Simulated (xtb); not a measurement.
# GFN2-xTB run of C3H8O (1-propanol)

Wanted: an optimisation with harmonic vibrations of C3H8O (1-propanol). 

The calculation is run with xtb 6.7.1.

12 further runs of the same task are left out: 12 set aside as unsound or not needed.

## (1) The molecule

C3H8O has 12 atoms, charge 0, and is taken as a singlet. As SMILES, `CCCO`. The coordinates come from a PBE0-D4/def2-TZVP relaxation. This is one conformer, not always the lowest. The run starts from this shape.

Bond lengths: C1–C2 1.518 Å, C2–C3 1.517 Å, C3–O4 1.414 Å, C1–H5 1.092 Å, C1–H6 1.092 Å, C1–H7 1.094 Å, C2–H8 1.098 Å, C2–H9 1.096 Å, C3–H10 1.094 Å, C3–H11 1.099 Å, O4–H12 0.961 Å. Some angles: C1–C2–C3 113.2°, C2–C3–O4 113.3°, C1–C2–H8 110.1°, C1–C2–H9 110.3°, C3–C2–H8 108.8°, C3–C2–H9 108.2°, C2–C1–H5 110.9°, C2–C1–H6 111.5°, C2–C1–H7 110.9°, C2–C3–H10 109.9°.

## (2) An optimisation with harmonic vibrations at GFN2-xTB

The input, struc.xyz:

```xyz
12

C     -1.02970     0.78570     0.58880
C     -0.25740    -0.50870     0.40470
C      1.06500    -0.31810    -0.31450
O      0.92060     0.21010    -1.61800
H     -1.21220     1.26970    -0.37240
H     -1.99390     0.61050     1.07080
H     -0.46830     1.48920     1.21010
H     -0.86420    -1.23280    -0.15470
H     -0.05520    -0.97310     1.37660
H      1.68290     0.40490     0.22590
H      1.61910    -1.26670    -0.33820
H      0.41160    -0.41580    -2.13980
```

Started as:

```bash
$ xtb struc.xyz --gfn2 --ohess vtight -P 1 > run.log
```

What values should one expect? Wanted: total energy at the end; dipole moment; HOMO energy; LUMO energy; HOMO–LUMO gap; dispersion energy; mean polarisability; lowest harmonic wavenumber; highest harmonic wavenumber.

**Answer.** As computed:

At GFN2-xTB:

| quantity | value |
| --- | --- |
| total energy at the end | -14.55841 Eh |
| dipole moment | 1.91 D |
| HOMO energy | -11.10 eV |
| LUMO energy | 1.70 eV |
| HOMO–LUMO gap | 12.80 eV |
| dispersion energy | -12.94 kJ/mol |
| mean polarisability (D4 model) | 44.8 bohr³ |
| lowest harmonic wavenumber | 135 cm⁻¹ |
| highest harmonic wavenumber | 3541 cm⁻¹ |
| zero-point energy | 279.6 kJ/mol |

What this shows: At the final geometry: Bond lengths: C1–C2 1.524 Å, C2–C3 1.530 Å, C3–O4 1.408 Å, C1–H5 1.087 Å, C1–H6 1.087 Å, C1–H7 1.087 Å, C2–H8 1.094 Å, C2–H9 1.091 Å, C3–H10 1.092 Å, C3–H11 1.101 Å, O4–H12 0.964 Å. Some angles: C1–C2–C3 111.6°, C2–C3–O4 113.0°, C1–C2–H8 109.6°, C1–C2–H9 110.1°, C3–C2–H8 108.9°, C3–C2–H9 108.6°, C2–C1–H5 110.1°, C2–C1–H6 110.7°, C2–C1–H7 110.3°, C2–C3–H10 110.2°. All 30 modes are real, so the shape is a minimum at this level. The measured mean polarisability is 45.0 bohr³ (NIST CCCBDB); the computed value is 0.2 bohr³ (0.5 %) too low.

**Sources of the measured values.**

NIST CCCBDB quotes, for the gas: mean polarisability 45.01 bohr³.

The xtb run behind this (12 atoms in its input) took 0.36 s of wall time on one thread of Intel Xeon Platinum 8259CL (Skylake/Cascade Lake). The host was shared with other jobs.
